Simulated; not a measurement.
# AlS (doublet): from Hartree-Fock to the top rungs at distance Al1–S2 = 2.471 Å, 6-31G, part 2 of 2

Gaussian basis; 6-31G, core rule «outside noble gas», up to 10 orbitals frozen. Earlier steps stand in the parts before.

## Step 12: CASSCF and MRCISD+Q, 3 electrons in 3 orbitals

Input file in.yaml:

```yaml
crystal:
  periodic: [false, false, false]
  atoms:
    - {symbol: Al, position_ang: [0.000000, 0.000000, 0.000000]}
    - {symbol: S, position_ang: [0.000000, 0.000000, 2.471000]}
basis:
  gaussian: {orbitals: 6-31G}
magnetization: {spin_polarized: false, initial_magnetization: 1}
correlation: {method: fic_mrcisd_q, electrons: outside_noble_gas, active_space: {window: {electrons: 3, orbitals: 3}}}
```

Launch:

```
> dft run in.yaml --threads 1 --pin off --events-out ev --progress --plain --max-ram 2393MiB
```

The log of the run (excerpt; [...] marks lines left out):

```text
Functional definition: HF
  name "HF"
  cite "Fock, Z. Phys. 61, 126 (1930) doi:10.1007/BF01340294"
  parent pbe
[...]
278 factors; integrals over basis functions are off by at most 1.1e-4 eV
[...]
mean field -17398.73600755 eV, -639.3917549906 hartree, gradient 1.0e-6 eV, S^2 0.750000; 9 other end points of the search recorded, 0 dependent functions left out
reference -17398.73600755 eV, -639.3917549906 hartree; 15, 14 occupied and 11, 12 virtual orbitals, 278 factors
state -17399.09831958 eV, -639.4050697123 hartree
contracted CI cycle   1: correlation 0.00000000 eV, 0.0000000000 hartree, residual 7.88e0 eV
contracted CI cycle   2: correlation -1.56066144 eV, -0.0573532500 hartree, residual 1.80e0 eV
contracted CI cycle   3: correlation -1.69437880 eV, -0.0622672723 hartree, residual 8.32e-1 eV
contracted CI cycle   4: correlation -1.72048531 eV, -0.0632266689 hartree, residual 2.67e-1 eV
contracted CI cycle   5: correlation -1.72338158 eV, -0.0633331048 hartree, residual 1.01e-1 eV
contracted CI cycle   6: correlation -1.72378170 eV, -0.0633478091 hartree, residual 3.48e-2 eV
contracted CI cycle   7: correlation -1.72382969 eV, -0.0633495728 hartree, residual 1.24e-2 eV
contracted CI cycle   8: correlation -1.72383571 eV, -0.0633497938 hartree, residual 4.31e-3 eV
contracted CI cycle   9: correlation -1.72383641 eV, -0.0633498197 hartree, residual 1.59e-3 eV
contracted CI cycle  10: correlation -1.72383651 eV, -0.0633498232 hartree, residual 5.83e-4 eV
state -17399.09831958 eV, -639.4050697123 hartree; corrected -17400.93908925 eV, -639.4727167496 hartree
Total energy: -17400.93908925 eV, -639.4727167496 hartree
```

Wall time 1.1 s (1 thread of INTEL XEON PLATINUM 8581C at 2.10GHz, shared host).

From the report: 4 determinants; active occupations 1.94, 1.00, 0.06.

## Step 13: CASSCF and NEVPT2, 3 electrons in 3 orbitals

Changes to in.yaml since step 12:

```diff
@@ -8,2 +8,2 @@
 magnetization: {spin_polarized: false, initial_magnetization: 1}
-correlation: {method: fic_mrcisd_q, electrons: outside_noble_gas, active_space: {window: {electrons: 3, orbitals: 3}}}
+correlation: {method: sc_nevpt2, electrons: outside_noble_gas, active_space: {window: {electrons: 3, orbitals: 3}}}
```

Launched as before.

The log of the run (excerpt; [...] marks lines left out):

```text
Functional definition: HF
  name "HF"
  cite "Fock, Z. Phys. 61, 126 (1930) doi:10.1007/BF01340294"
  parent pbe
[...]
278 factors; integrals over basis functions are off by at most 1.1e-4 eV
[...]
mean field -17398.73600755 eV, -639.3917549906 hartree, gradient 1.0e-6 eV, S^2 0.750000; 9 other end points of the search recorded, 0 dependent functions left out
reference -17398.73600755 eV, -639.3917549906 hartree; 15, 14 occupied and 11, 12 virtual orbitals, 278 factors
state -17399.09831958 eV, -639.4050697123 hartree
state -17399.09831958 eV, -639.4050697123 hartree; corrected -17400.41679158 eV, -639.4535226644 hartree
Total energy: -17400.41679158 eV, -639.4535226644 hartree
```

Run time: 0.94 s. Hardware: 1 thread of INTEL XEON PLATINUM 8581C at 2.10GHz, shared host.

From the report: 4 determinants; active occupations 1.94, 1.00, 0.06.

## Step 14: CASSCF and MRCISD+Q, 9 electrons in 8 orbitals

Input file in.yaml:

```yaml
crystal:
  periodic: [false, false, false]
  atoms:
    - {symbol: Al, position_ang: [0.000000, 0.000000, 0.000000]}
    - {symbol: S, position_ang: [0.000000, 0.000000, 2.471000]}
basis:
  gaussian: {orbitals: 6-31G}
magnetization: {spin_polarized: false, initial_magnetization: 1}
correlation: {method: fic_mrcisd_q, electrons: outside_noble_gas, active_space: {window: {electrons: 9, orbitals: 8}, shells: [{species: Al, l: s, shell: 3}, {species: Al, l: p, shell: 3}, {species: S, l: s, shell: 3}, {species: S, l: p, shell: 3}]}}
```

Same command.

The log of the run (excerpt; [...] marks lines left out):

```text
Functional definition: HF
  name "HF"
  cite "Fock, Z. Phys. 61, 126 (1930) doi:10.1007/BF01340294"
  parent pbe
[...]
497 factors; integrals over basis functions are off by at most 1.2e-7 eV
[...]
mean field -17398.73604977 eV, -639.3917565423 hartree, gradient 2.2e-6 eV, S^2 0.750000; 9 other end points of the search recorded, 0 dependent functions left out
reference -17398.73604977 eV, -639.3917565423 hartree; 15, 14 occupied and 11, 12 virtual orbitals, 497 factors
state -17399.92688852 eV, -639.4355190591 hartree
contracted CI cycle   1: correlation 0.00000000 eV, 0.0000000000 hartree, residual 6.41e0 eV
contracted CI cycle   2: correlation -0.94985902 eV, -0.0349066751 hartree, residual 1.39e0 eV
contracted CI cycle   3: correlation -0.99641242 eV, -0.0366174812 hartree, residual 3.24e-1 eV
contracted CI cycle   4: correlation -0.99901491 eV, -0.0367131207 hartree, residual 7.86e-2 eV
contracted CI cycle   5: correlation -0.99915940 eV, -0.0367184306 hartree, residual 1.97e-2 eV
contracted CI cycle   6: correlation -0.99916923 eV, -0.0367187919 hartree, residual 4.45e-3 eV
contracted CI cycle   7: correlation -0.99916973 eV, -0.0367188102 hartree, residual 1.01e-3 eV
state -17399.92688852 eV, -639.4355190591 hartree; corrected -17400.95412946 eV, -639.4732694672 hartree
Total energy: -17400.95412946 eV, -639.4732694672 hartree
Checks for a lower state left out: starts, orbital_swaps
```

Wall time 2.9 s (1 thread of INTEL XEON PLATINUM 8581C at 2.10GHz, shared host).

From the report: 980 determinants; active occupations 2.00, 1.98, 1.97, 1.91, 1.00, 0.05, 0.05, 0.04.

## Step 15: CASSCF and NEVPT2, 9 electrons in 8 orbitals

Input file in.yaml:

```yaml
crystal:
  periodic: [false, false, false]
  atoms:
    - {symbol: Al, position_ang: [0.000000, 0.000000, 0.000000]}
    - {symbol: S, position_ang: [0.000000, 0.000000, 2.471000]}
basis:
  gaussian: {orbitals: 6-31G}
magnetization: {spin_polarized: false, initial_magnetization: 1}
correlation: {method: sc_nevpt2, electrons: outside_noble_gas, active_space: {window: {electrons: 9, orbitals: 8}, shells: [{species: Al, l: s, shell: 3}, {species: Al, l: p, shell: 3}, {species: S, l: s, shell: 3}, {species: S, l: p, shell: 3}]}}
```

Launched as before.

The log of the run (excerpt; [...] marks lines left out):

```text
Functional definition: HF
  name "HF"
  cite "Fock, Z. Phys. 61, 126 (1930) doi:10.1007/BF01340294"
  parent pbe
[...]
497 factors; integrals over basis functions are off by at most 1.2e-7 eV
[...]
mean field -17398.73604977 eV, -639.3917565423 hartree, gradient 2.2e-6 eV, S^2 0.750000; 9 other end points of the search recorded, 0 dependent functions left out
reference -17398.73604977 eV, -639.3917565423 hartree; 15, 14 occupied and 11, 12 virtual orbitals, 497 factors
state -17399.92688852 eV, -639.4355190591 hartree
state -17399.92688852 eV, -639.4355190591 hartree; corrected -17400.68328157 eV, -639.4633159908 hartree
Total energy: -17400.68328157 eV, -639.4633159908 hartree
Checks for a lower state left out: starts, orbital_swaps
```

It took 2.2 s on 1 thread of INTEL XEON PLATINUM 8581C at 2.10GHz, shared host.

From the report: 980 determinants; active occupations 2.00, 1.98, 1.97, 1.91, 1.00, 0.05, 0.05, 0.04.

## Step 16: Full CI

Input file in.yaml:

```yaml
crystal:
  periodic: [false, false, false]
  atoms:
    - {symbol: Al, position_ang: [0.000000, 0.000000, 0.000000]}
    - {symbol: S, position_ang: [0.000000, 0.000000, 2.471000]}
basis:
  gaussian: {orbitals: 6-31G}
magnetization: {spin_polarized: false, initial_magnetization: 1}
correlation: {method: fci, electrons: outside_noble_gas}
```

Same command.

The log of the run (excerpt; [...] marks lines left out):

```text
Functional definition: HF
  name "HF"
  cite "Fock, Z. Phys. 61, 126 (1930) doi:10.1007/BF01340294"
  parent pbe
[...]
497 factors; integrals over basis functions are off by at most 1.2e-7 eV
[...]
mean field -17398.73604977 eV, -639.3917565423 hartree, gradient 2.2e-6 eV, S^2 0.750000; 9 other end points of the search recorded, 0 dependent functions left out
[...]
determinant -17398.73604977 eV, -639.3917565423 hartree, with singles and doubles -17400.89679397 eV, -639.4711624270 hartree
determinant -17398.09640177 eV, -639.3682499119 hartree, with singles and doubles -17400.72282874 eV, -639.4647693225 hartree
determinant -17398.73604977 eV, -639.3917565423 hartree, with singles and doubles -17400.89693819 eV, -639.4711677268 hartree
determinant -17398.09640177 eV, -639.3682499119 hartree, with singles and doubles -17400.72654858 eV, -639.4649060243 hartree
10 core orbitals not correlated: weight in the atoms' cores, before any rotation towards them, 1.000 or more for the frozen orbitals, at most 0.000 for the correlated occupied ones
reference -17398.73604977 eV, -639.3917565423 hartree; 5, 4 occupied and 11, 12 virtual orbitals, 497 factors
state -17400.96481098 eV, -639.4736620059 hartree
Total energy: -17400.96481098 eV, -639.4736620059 hartree
```

Wall time 31 s (1 thread of INTEL XEON PLATINUM 8581C at 2.10GHz, shared host); peak memory 0.38 GiB.

From the report: 1,987,440 determinants, symmetry B1.

## Step 17: Natural occupations

Natural occupations of the FCI state about the gap (report; correlated orbitals 1 to 10): 1.988, 1.968, 1.965, 1.891, 0.994, 0.057, 0.050, 0.044, 0.012, 0.011. The count of effectively unpaired electrons, Σ n²(2 − n)², is 1.08; a single determinant of this spin has 1.

## Step 18: All levels against the top one

The yardstick is full CI for this spin, exact in this basis with these frozen cores. Rows without a time come out of other runs: HF, MP2 and CCSD of CCSD(T), CCSDT of CCSDT(Q), CASSCF and MRCISD of the multireference runs. The times of RCCSD(T), UCCSD(T) include forces.

Differences are taken before rounding.

| method | energy from the lowest RHF (meV) | from FCI (meV) | time |
| --- | --- | --- | --- |
| RHF | 0.0 | +2228.8 |  |
| UHF | -17.4 | +2211.4 |  |
| RMP2 | -1611.1 | +617.7 |  |
| UMP2 | -1618.6 | +610.2 |  |
| CISD | -2056.2 | +172.6 | 0.87 s |
| RCCSD | -2160.8 | +68.0 |  |
| UCCSD | -2161.0 | +67.8 |  |
| RCCSD(T) | -2212.6 | +16.2 | 1.6 s |
| UCCSD(T) | -2212.6 | +16.2 | 3.5 s |
| BCCD(T) | -2213.5 | +15.3 | 1.5 s |
| RCCSDT | -2225.7 | +3.1 |  |
| UCCSDT | -2225.8 | +3.0 |  |
| CISDTQ | -2222.9 | +5.9 | 4.1 s |
| RCCSDT(Q) | -2228.0 | +0.8 | 3.9 s |
| UCCSDT(Q) | -2229.5 | -0.7 | 6.5 s |
| RCCSDTQ | -2229.0 | -0.2 | 24 s |
| UCCSDTQ | -2229.1 | -0.3 | 26 s |
| CASSCF pair | -362.3 | +1866.5 |  |
| NEVPT2 pair | -1680.8 | +548.0 | 0.94 s |
| MRCISD pair | -2086.1 | +142.7 |  |
| MRCISD+Q pair | -2203.1 | +25.7 | 1.1 s |
| CASSCF valence | -1190.9 | +1037.9 |  |
| NEVPT2 valence | -1947.3 | +281.5 | 2.2 s |
| MRCISD valence | -2190.1 | +38.8 |  |
| MRCISD+Q valence | -2218.1 | +10.7 | 2.9 s |
| FCI | -2228.8 | 0 | 31 s |

Among the levels timed on like hardware and quicker than the yardstick, those that no quicker one beats, quickest first: CISD (0.87 s, +172.6 meV); MRCISD+Q pair (1.1 s, +25.7 meV); BCCD(T) (1.5 s, +15.3 meV); MRCISD+Q valence (2.9 s, +10.7 meV); RCCSDT(Q) (3.9 s, +0.8 meV); UCCSDT(Q) (6.5 s, -0.7 meV); RCCSDTQ (24 s, -0.2 meV).

## Step 19: Outcome

The summary covers parts 1 to 2.

| quantity | value |
| --- | --- |
| FCI below the RHF energy | -2.2288 eV |
| RMP2 from FCI | +617.7 meV |
| UMP2 from FCI | +610.2 meV |
| RCCSD from FCI | +68.0 meV |
| RCCSD(T) from FCI | +16.2 meV |
| UCCSD(T) from FCI | +16.2 meV |
| RCCSDT(Q) from FCI | +0.8 meV |
| UCCSDT(Q) from FCI | -0.7 meV |
| NEVPT2 pair from FCI | +548.0 meV |
| MRCISD+Q pair from FCI | +25.7 meV |
| NEVPT2 valence from FCI | +281.5 meV |
| levels within 1 kcal/mol (43 meV) | RCCSD(T), UCCSD(T), BCCD(T), RCCSDT, UCCSDT, CISDTQ, RCCSDT(Q), UCCSDT(Q), RCCSDTQ, UCCSDTQ, MRCISD+Q pair, MRCISD valence, MRCISD+Q valence |
| T1 diagnostic | 0.024 |
| effectively unpaired electrons | 1.08 |

In words: RCCSD(T) misses by +16.2 meV, 0.7 % of the correlation energy. One determinant dominates. Of the multireference levels listed MRCISD+Q valence comes nearest in total energy (+10.7 meV), which doesn't show that its space is the better one. These misses are within one basis, not against nature; the frozen cores of restricted and unrestricted runs differ, which can shift their rows.

RCCSDTQ reaches 0.2 meV from the reference in 24 s, where FCI took 31 s; the quickest level in the cost chart, CISD, takes 0.87 s and misses by 172.6 meV.

Hardware used for the timed runs behind this: one thread of Intel Xeon Platinum 8581C. The machines were shared with other jobs. The program was a development build.
